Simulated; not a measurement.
**BNH+ (triplet): one geometry, many settings**

Aim: run BNH+ (triplet) at one geometry under a spread of methods and options, and see what each costs and gives.

The runs use an electronic-structure code, Gaussian basis; the settings change from run to run.

22 further runs of the same task are left out: 1 for a mislabelled method, 7 that didn't finish, 14 set aside as unsound or not needed.

### Step 1. The geometry

The geometry is a PBE0/def2-TZVP stationary point (not a proven minimum) of the parent state, kept for this charge and spin.

3 atoms, charge 1, spin multiplicity 3.

Atoms are counted from 1 here; the program's logs count them from 0.

Bond lengths: B1–N2 1.465 Å, N2–H3 1.030 Å. Angles: B1–N2–H3 111.7°.

### Step 2. HF/def2-mTZVP

in.yaml

```yaml
crystal:
  periodic: [false, false, false]
  atoms:
    - {symbol: B, position_ang: [0.000000, 0.079752, 0.863775]}
    - {symbol: N, position_ang: [0.000000, -0.117617, -0.587927]}
    - {symbol: H, position_ang: [0.000000, 0.779045, -1.094669]}
basis:
  gaussian: {orbitals: def2-mTZVP, fitting: {mean_field: def2-universal-jkfit}}
total_charge: 1
magnetization: {spin_polarized: false, initial_magnetization: 2}
hamiltonian: {xc: hf}
output: {orbitals: {seedname: orbitals}}
```

Command:

```console
$ dft run in.yaml --threads 1 --pin off --events-out ev --progress --plain --max-ram 2393MiB
```

Log:

```text
Functional definition: HF
  name "HF"
  cite "Fock, Z. Phys. 61, 126 (1930) doi:10.1007/BF01340294"
  parent pbe
  exchange = exact_x
  correlation = 0
170 factors; integrals over basis functions are off by at most 4.0e-1 eV
mean field evaluation 1: about -2153.3618 eV, gradient 3.8e1 eV
mean field evaluation 2: about -2152.1796 eV, gradient 3.7e1 eV
mean field evaluation 4: about -2157.5763 eV, gradient 2.3e0 eV
mean field evaluation 8: about -2157.6274 eV, gradient 9.7e-6 eV
mean field evaluation 16: about -2157.5576 eV, gradient 8.0e-1 eV
mean field evaluation 32: about -2155.4541 eV, gradient 1.8e1 eV
mean field evaluation 64: about -2153.3616 eV, gradient 3.8e1 eV
mean field -2157.62743420 eV, -79.2913457145 hartree, gradient 9.7e-6 eV, S^2 2.000000; 0 other end points of the search recorded, 0 dependent functions left out
reference -2157.62743420 eV, -79.2913457145 hartree; 7, 5 occupied and 34, 36 virtual orbitals, 170 factors
Total energy: -2157.62743420 eV, -79.2913457145 hartree
```

Run time: 0.27 s. Hardware: 1 thread of AMD EPYC 7B13, shared host.

### Step 3. CISD/6-31G

in.yaml

```yaml
crystal:
  periodic: [false, false, false]
  atoms:
    - {symbol: B, position_ang: [0.000000, 0.079752, 0.863775]}
    - {symbol: N, position_ang: [0.000000, -0.117617, -0.587927]}
    - {symbol: H, position_ang: [0.000000, 0.779045, -1.094669]}
basis:
  gaussian: {orbitals: 6-31G}
total_charge: 1
magnetization: {spin_polarized: false, initial_magnetization: 2}
correlation: {active_space: {ras: {orbitals: [3, 2, 13], electrons: 8, max_holes: 2, max_particles: 2}, fixed_orbitals: true}}
output: {forces: true}
```

Launched as before.

Log:

```text
Functional definition: HF
  name "HF"
  cite "Fock, Z. Phys. 61, 126 (1930) doi:10.1007/BF01340294"
  parent pbe
  exchange = exact_x
  correlation = 0
290 factors; integrals over basis functions are off by at most 2.5e-4 eV
mean field evaluation 1: about -2152.1884 eV, gradient 3.4e1 eV
mean field evaluation 2: about -2152.1894 eV, gradient 3.4e1 eV
mean field evaluation 4: about -2155.8133 eV, gradient 5.3e0 eV
mean field evaluation 8: about -2156.0752 eV, gradient 1.6e-1 eV
mean field evaluation 16: about -2153.8543 eV, gradient 1.8e1 eV
mean field evaluation 32: about -2155.6703 eV, gradient 1.2e0 eV
mean field -2156.07551266 eV, -79.2343136498 hartree, gradient 2.9e-6 eV, S^2 2.000000; 8 other end points of the search recorded, 0 dependent functions left out
reference -2156.07551266 eV, -79.2343136498 hartree; 7, 5 occupied and 13, 15 virtual orbitals, 290 factors
state -2159.57604951 eV, -79.3629560064 hartree
the calculation of the forces begins
Total energy: -2159.57604951 eV, -79.3629560064 hartree
Atom 0 at     0.000000     0.079752     0.863775 Å, force    -0.000000    -0.945599    -1.348283 eV/Å
Atom 1 at     0.000000    -0.117617    -0.587927 Å, force    -0.000000     0.895727     2.610623 eV/Å
Atom 2 at     0.000000     0.779045    -1.094669 Å, force     0.000000     0.049873    -1.262340 eV/Å
Dipole moment:     0.000000     0.394082     0.407850 e Å
```

It took 0.63 s on 1 thread of AMD EPYC 7B13, shared host.

From the report: 7,600 determinants.

### Step 4. CCSD on UHF/cc-pVDZ

in.yaml

```yaml
crystal:
  periodic: [false, false, false]
  atoms:
    - {symbol: B, position_ang: [0.000000, 0.079752, 0.863775]}
    - {symbol: N, position_ang: [0.000000, -0.117617, -0.587927]}
    - {symbol: H, position_ang: [0.000000, 0.779045, -1.094669]}
basis:
  gaussian: {orbitals: cc-pVDZ}
total_charge: 1
magnetization: {spin_polarized: true, initial_magnetization: 2}
correlation: {method: ccsd, electrons: all}
```

The command is unchanged.

Log:

```text
Functional definition: HF
  name "HF"
  cite "Fock, Z. Phys. 61, 126 (1930) doi:10.1007/BF01340294"
  parent pbe
  exchange = exact_x
  correlation = 0
313 factors; integrals over basis functions are off by at most 1.1e-3 eV
mean field evaluation 1: about -2153.2470 eV, gradient 2.8e1 eV
mean field evaluation 2: about -2153.2479 eV, gradient 2.8e1 eV
mean field evaluation 4: about -2157.3305 eV, gradient 2.6e0 eV
mean field evaluation 8: about -2157.4487 eV, gradient 1.9e-1 eV
mean field evaluation 16: about -2157.4317 eV, gradient 7.6e-1 eV
mean field evaluation 32: about -2156.3407 eV, gradient 1.2e-2 eV
mean field evaluation 64: about -2156.2919 eV, gradient 1.7e0 eV
mean field evaluation 96: about -2156.1448 eV, gradient 2.3e0 eV
mean field evaluation 128: about -2155.1853 eV, gradient 9.7e-1 eV
mean field evaluation 160: about -2155.4825 eV, gradient 2.7e0 eV
mean field evaluation 192: about -2155.4811 eV, gradient 2.8e0 eV
mean field evaluation 224: about -2151.4325 eV, gradient 4.4e-3 eV
mean field evaluation 256: about -2152.9763 eV, gradient 7.6e-2 eV
mean field evaluation 288: about -2152.3684 eV, gradient 7.4e-4 eV
mean field evaluation 320: about -2157.4386 eV, gradient 4.3e-1 eV
mean field evaluation 352: about -2151.9864 eV, gradient 4.8e-4 eV
mean field -2157.45055885 eV, -79.2848456651 hartree, gradient 6.8e-6 eV, S^2 2.011406; 10 other end points of the search recorded, 0 dependent functions left out
determinant -2157.45055885 eV, -79.2848456651 hartree, with singles and doubles -2162.67637693 eV, -79.4768909375 hartree
determinant -2156.34071972 eV, -79.2440598296 hartree, with singles and doubles -2161.63116972 eV, -79.4384802811 hartree
determinant -2152.97650258 eV, -79.1204271300 hartree, with singles and doubles -2157.00174316 eV, -79.2683519929 hartree
reference -2157.45055885 eV, -79.2848456651 hartree; 7, 5 occupied and 26, 28 virtual orbitals, 313 factors
second order -4.60423978 eV of doubles, -0.00000000 eV of singles
cycle   1  -5.22760398 eV  change   -1.8e-3 eV  update   2.5e-3
cycle   2  -5.22984114 eV  change   -2.2e-3 eV  update   2.0e-3
cycle   3  -5.22955911 eV  change    2.8e-4 eV  update   7.4e-4
cycle   4  -5.22976688 eV  change   -2.1e-4 eV  update   3.8e-4
cycle   5  -5.23037055 eV  change   -6.0e-4 eV  update   1.3e-4
cycle   6  -5.23046863 eV  change   -9.8e-5 eV  update   6.0e-5
cycle   7  -5.23039704 eV  change    7.2e-5 eV  update   3.6e-5
cycle   8  -5.23037922 eV  change    1.8e-5 eV  update   1.3e-5
cycle   9  -5.23037749 eV  change    1.7e-6 eV  update   4.1e-6
Total energy: -2162.68093634 eV, -79.4770584925 hartree
```

Wall time 1.7 s (1 thread of AMD EPYC 7B13, shared host).

From the report: ⟨S²⟩ of the determinant 2.011 (pure triplet: 2.00); correlation -5.2304 eV; T1 0.027; largest double amplitude 0.06.

### Step 5. CCSD(T) on UHF/cc-pVDZ

in.yaml, as its differences from that of step 4:

```diff
@@ -7,5 +7,5 @@
 basis:
-  gaussian: {orbitals: cc-pVDZ}
+  gaussian: {orbitals: cc-pVDZ, point_charges: [{charge: -1.00, position_ang: [2.763, -0.493, -0.221]}]}
 total_charge: 1
 magnetization: {spin_polarized: true, initial_magnetization: 2}
-correlation: {method: ccsd, electrons: all}
+correlation: {method: ccsd_t, electrons: outside_noble_gas}
```

Same command.

Log:

```text
Functional definition: HF
  name "HF"
  cite "Fock, Z. Phys. 61, 126 (1930) doi:10.1007/BF01340294"
  parent pbe
  exchange = exact_x
  correlation = 0
313 factors; integrals over basis functions are off by at most 1.0e-3 eV
mean field evaluation 1: about -2158.2641 eV, gradient 2.7e1 eV
mean field evaluation 2: about -2158.2649 eV, gradient 2.7e1 eV
mean field evaluation 4: about -2162.1929 eV, gradient 2.6e0 eV
mean field evaluation 8: about -2162.3107 eV, gradient 1.8e-1 eV
mean field evaluation 16: about -2162.1918 eV, gradient 2.6e0 eV
mean field evaluation 32: about -2161.0355 eV, gradient 5.6e0 eV
mean field evaluation 64: about -2160.8084 eV, gradient 1.9e0 eV
mean field evaluation 96: about -2160.8829 eV, gradient 8.3e-1 eV
mean field evaluation 128: about -2158.1314 eV, gradient 3.6e-2 eV
mean field evaluation 160: about -2157.5288 eV, gradient 5.1e-2 eV
mean field -2162.31313712 eV, -79.4635421208 hartree, gradient 2.8e-6 eV, S^2 2.014006; 6 other end points of the search recorded, 0 dependent functions left out
determinant -2162.31313712 eV, -79.4635421208 hartree, with singles and doubles -2167.48535712 eV, -79.6536177000 hartree
determinant -2160.90010754 eV, -79.4116142416 hartree, with singles and doubles -2166.15473576 eV, -79.6047182669 hartree
2 core orbitals not correlated: weight in the atoms' cores, before any rotation towards them, 1.000 or more for the frozen orbitals, at most 0.000 for the correlated occupied ones
reference -2162.31313712 eV, -79.4635421208 hartree; 5, 3 occupied and 26, 28 virtual orbitals, 313 factors
second order -4.53539236 eV of doubles, -0.00000000 eV of singles
cycle   1  -5.17417316 eV  change   -2.0e-3 eV  update   3.0e-3
cycle   2  -5.17694794 eV  change   -2.8e-3 eV  update   2.5e-3
cycle   3  -5.17661227 eV  change    3.4e-4 eV  update   1.2e-3
cycle   4  -5.17697870 eV  change   -3.7e-4 eV  update   7.9e-4
cycle   5  -5.17811611 eV  change   -1.1e-3 eV  update   5.3e-4
cycle   6  -5.17837064 eV  change   -2.5e-4 eV  update   3.9e-4
cycle   7  -5.17779422 eV  change    5.8e-4 eV  update   2.7e-4
cycle   8  -5.17769979 eV  change    9.4e-5 eV  update   1.2e-4
cycle   9  -5.17774855 eV  change   -4.9e-5 eV  update   7.2e-5
cycle  10  -5.17779114 eV  change   -4.3e-5 eV  update   4.1e-5
cycle  11  -5.17780884 eV  change   -1.8e-5 eV  update   2.0e-5
cycle  12  -5.17780605 eV  change    2.8e-6 eV  update   6.3e-6
perturbative correction -0.19862408 eV, -0.0072993004 hartree
Total energy: -2167.68956726 eV, -79.6611222840 hartree
```

Run time: 0.92 s. Hardware: 1 thread of AMD EPYC 7B13, shared host.

From the report: ⟨S²⟩ of the determinant 2.014 (pure triplet: 2.00); correlation -5.3764 eV; T1 0.036; largest double amplitude 0.06.

### Step 6. CCSDT(Q) on UHF/def2-SVP

in.yaml

```yaml
crystal:
  periodic: [false, false, false]
  atoms:
    - {symbol: B, position_ang: [0.000000, 0.079752, 0.863775]}
    - {symbol: N, position_ang: [0.000000, -0.117617, -0.587927]}
    - {symbol: H, position_ang: [0.000000, 0.779045, -1.094669]}
basis:
  gaussian: {orbitals: def2-SVP}
total_charge: 1
magnetization: {spin_polarized: true, initial_magnetization: 2}
correlation: {method: ccsdt_q, electrons: valence}
scf: {lower_state_search: off}
```

Launched as before.

Log:

```text
Functional definition: HF
  name "HF"
  cite "Fock, Z. Phys. 61, 126 (1930) doi:10.1007/BF01340294"
  parent pbe
  exchange = exact_x
  correlation = 0
these checks for a lower state are left out or cut short: stability, starts, cluster_reference, orbital_swaps, neighbouring_geometries, increment
603 factors; integrals over basis functions are off by at most 1.6e-7 eV
mean field evaluation 1: about -2151.1320 eV, gradient 2.8e1 eV
mean field evaluation 2: about -2151.1336 eV, gradient 2.8e1 eV
mean field evaluation 4: about -2155.2954 eV, gradient 2.6e0 eV
mean field evaluation 8: about -2155.4134 eV, gradient 1.9e-1 eV
mean field -2155.41530756 eV, -79.2100515597 hartree, gradient 3.0e-6 eV, S^2 2.009220; 0 other end points of the search recorded, 0 dependent functions left out
2 core orbitals not correlated: weight in the atoms' cores, before any rotation towards them, 1.000 or more for the frozen orbitals, at most 0.000 for the correlated occupied ones
reference -2155.41530756 eV, -79.2100515597 hartree; 5, 3 occupied and 26, 28 virtual orbitals, 603 factors
second order -4.52560666 eV of doubles, -0.00000000 eV of singles
cycle   1  -4.84619950 eV  change   -3.2e-1 eV  update   8.6e-2
cycle   2  -5.10392993 eV  change   -2.6e-1 eV  update   4.5e-2
cycle   3  -5.36366627 eV  change   -2.6e-1 eV  update   3.2e-2
cycle   4  -5.35112773 eV  change    1.3e-2 eV  update   1.3e-2
cycle   5  -5.34610151 eV  change    5.0e-3 eV  update   8.8e-3
cycle   6  -5.36038533 eV  change   -1.4e-2 eV  update   5.0e-3
cycle   7  -5.36659386 eV  change   -6.2e-3 eV  update   3.5e-3
cycle   8  -5.36589569 eV  change    7.0e-4 eV  update   1.5e-3
cycle   9  -5.36697669 eV  change   -1.1e-3 eV  update   8.3e-4
cycle  10  -5.36677536 eV  change    2.0e-4 eV  update   3.7e-4
cycle  11  -5.36691555 eV  change   -1.4e-4 eV  update   2.5e-4
cycle  12  -5.36703829 eV  change   -1.2e-4 eV  update   1.5e-4
cycle  13  -5.36697903 eV  change    5.9e-5 eV  update   8.7e-5
cycle  14  -5.36705718 eV  change   -7.8e-5 eV  update   4.8e-5
cycle  15  -5.36707130 eV  change   -1.4e-5 eV  update   2.4e-5
cycle  16  -5.36706894 eV  change    2.4e-6 eV  update   1.3e-5
cycle  17  -5.36706737 eV  change    1.6e-6 eV  update   7.1e-6
cycle  18  -5.36706633 eV  change    1.0e-6 eV  update   3.8e-6
cycle  19  -5.36706482 eV  change    1.5e-6 eV  update   2.3e-6
cycle  20  -5.36706573 eV  change   -9.1e-7 eV  update   1.6e-6
cycle  21  -5.36706704 eV  change   -1.3e-6 eV  update   8.2e-7
cycle  22  -5.36706790 eV  change   -8.6e-7 eV  update   5.2e-7
cycle  23  -5.36706808 eV  change   -1.8e-7 eV  update   2.9e-7
perturbative correction -0.01742786 eV, -0.0006404621 hartree
Total energy: -2160.79980350 eV, -79.4079281357 hartree
Checks for a lower state left out: stability, starts, cluster_reference, orbital_swaps, neighbouring_geometries, increment
```

It took 7.5 s on 1 thread of AMD EPYC 7B13, shared host.

From the report: ⟨S²⟩ of the determinant 2.009 (pure triplet: 2.00); correlation -5.3845 eV; T1 0.036; largest double amplitude 0.07.

### Step 7. CCSDT(Q)/B on UHF/cc-pVDZ

in.yaml, as its differences from that of step 6:

```diff
@@ -7,6 +7,5 @@
 basis:
-  gaussian: {orbitals: def2-SVP}
+  gaussian: {orbitals: cc-pVDZ}
 total_charge: 1
 magnetization: {spin_polarized: true, initial_magnetization: 2}
-correlation: {method: ccsdt_q, electrons: valence}
-scf: {lower_state_search: off}
+correlation: {method: ccsdt_q_b, electrons: outside_noble_gas}
```

Launched as before.

Log:

```text
Functional definition: HF
  name "HF"
  cite "Fock, Z. Phys. 61, 126 (1930) doi:10.1007/BF01340294"
  parent pbe
  exchange = exact_x
  correlation = 0
604 factors; integrals over basis functions are off by at most 1.4e-7 eV
mean field evaluation 1: about -2153.2470 eV, gradient 2.8e1 eV
mean field evaluation 2: about -2153.2479 eV, gradient 2.8e1 eV
mean field evaluation 4: about -2157.3306 eV, gradient 2.6e0 eV
mean field evaluation 8: about -2157.4487 eV, gradient 1.9e-1 eV
mean field evaluation 16: about -2157.4317 eV, gradient 7.6e-1 eV
mean field evaluation 32: about -2156.3407 eV, gradient 1.2e-2 eV
mean field evaluation 64: about -2156.8767 eV, gradient 7.9e0 eV
mean field evaluation 96: about -2152.9765 eV, gradient 2.6e-4 eV
mean field evaluation 128: about -2155.4464 eV, gradient 2.9e0 eV
mean field evaluation 160: about -2155.4460 eV, gradient 3.0e0 eV
mean field evaluation 192: about -2155.4805 eV, gradient 2.8e0 eV
mean field evaluation 224: about -2151.4325 eV, gradient 9.9e-3 eV
mean field evaluation 256: about -2152.9769 eV, gradient 7.4e-2 eV
mean field evaluation 288: about -2152.3685 eV, gradient 7.4e-4 eV
mean field evaluation 320: about -2157.3888 eV, gradient 8.2e-1 eV
mean field evaluation 352: about -2151.9864 eV, gradient 4.8e-4 eV
mean field -2157.45057483 eV, -79.2848462527 hartree, gradient 6.8e-6 eV, S^2 2.011406; 10 other end points of the search recorded, 0 dependent functions left out
determinant -2157.45057483 eV, -79.2848462527 hartree, with singles and doubles -2162.59289819 eV, -79.4738231504 hartree
determinant -2156.34073372 eV, -79.2440603440 hartree, with singles and doubles -2161.54667864 eV, -79.4353752910 hartree
determinant -2152.97652161 eV, -79.1204278292 hartree, with singles and doubles -2156.91669787 eV, -79.2652266361 hartree
2 core orbitals not correlated: weight in the atoms' cores, before any rotation towards them, 1.000 or more for the frozen orbitals, at most 0.000 for the correlated occupied ones
reference -2157.45057483 eV, -79.2848462527 hartree; 5, 3 occupied and 26, 28 virtual orbitals, 604 factors
second order -4.51396946 eV of doubles, -0.00000000 eV of singles
cycle   1  -4.85242218 eV  change   -3.4e-1 eV  update   8.5e-2
cycle   2  -5.11245509 eV  change   -2.6e-1 eV  update   4.4e-2
cycle   3  -5.36889161 eV  change   -2.6e-1 eV  update   3.2e-2
cycle   4  -5.35642341 eV  change    1.2e-2 eV  update   1.3e-2
cycle   5  -5.35311530 eV  change    3.3e-3 eV  update   8.5e-3
cycle   6  -5.36725285 eV  change   -1.4e-2 eV  update   4.8e-3
cycle   7  -5.37178101 eV  change   -4.5e-3 eV  update   3.3e-3
cycle   8  -5.37125574 eV  change    5.3e-4 eV  update   1.4e-3
cycle   9  -5.37246719 eV  change   -1.2e-3 eV  update   7.9e-4
cycle  10  -5.37213280 eV  change    3.3e-4 eV  update   3.6e-4
cycle  11  -5.37233940 eV  change   -2.1e-4 eV  update   2.3e-4
cycle  12  -5.37240359 eV  change   -6.4e-5 eV  update   1.4e-4
cycle  13  -5.37238229 eV  change    2.1e-5 eV  update   7.9e-5
cycle  14  -5.37245780 eV  change   -7.6e-5 eV  update   4.2e-5
cycle  15  -5.37246420 eV  change   -6.4e-6 eV  update   2.1e-5
cycle  16  -5.37246021 eV  change    4.0e-6 eV  update   1.1e-5
cycle  17  -5.37245787 eV  change    2.3e-6 eV  update   6.1e-6
cycle  18  -5.37245691 eV  change    9.6e-7 eV  update   3.1e-6
cycle  19  -5.37245605 eV  change    8.6e-7 eV  update   1.8e-6
cycle  20  -5.37245670 eV  change   -6.6e-7 eV  update   1.2e-6
cycle  21  -5.37245730 eV  change   -6.0e-7 eV  update   6.0e-7
cycle  22  -5.37245758 eV  change   -2.7e-7 eV  update   4.0e-7
perturbative correction -0.01303377 eV, -0.0004789821 hartree
Total energy: -2162.83606618 eV, -79.4827594090 hartree
```

Run time: 9.6 s. Hardware: 1 thread of AMD EPYC 7B13, shared host.

From the report: ⟨S²⟩ of the determinant 2.011 (pure triplet: 2.00); correlation -5.3855 eV; T1 0.036; largest double amplitude 0.07.

### Step 8. The runs in one table

Where basis and cores are those of an earlier UCCSDT(Q)/cc-pVDZ run (-2162.8406 eV), and the state is the same kind, the miss against it is given.

```csv
level,correlated,functions,energy (eV),from UCCSDT(Q) (meV),time
HF/def2-mTZVP,,41,-2157.6274,,0.27 s
CISD/6-31G,outside noble gas,20,-2159.5760,,0.63 s
CCSD on UHF/cc-pVDZ,all,33,-2162.6809,,1.7 s
CCSD(T) on UHF/cc-pVDZ (beside a point charge),outside noble gas,33,-2167.6896,,0.92 s
CCSDT(Q) on UHF/def2-SVP,valence,33,-2160.7998,,7.5 s
CCSDT(Q)/B on UHF/cc-pVDZ,outside noble gas,33,-2162.8361,4.5,9.6 s
```

### Step 9. Outcome

| quantity | value |
| --- | --- |
| runs | 6 |
| quickest | HF/def2-mTZVP, 0.27 s |
| slowest | CCSDT(Q)/B on UHF/cc-pVDZ, 9.6 s |

What this shows: Total energies in different bases, with other cores or another treatment of relativity can't be set against each other. CCSDT(Q)/B on UHF/cc-pVDZ took 35 times as long as HF/def2-mTZVP; the jobs differ in more than the method.
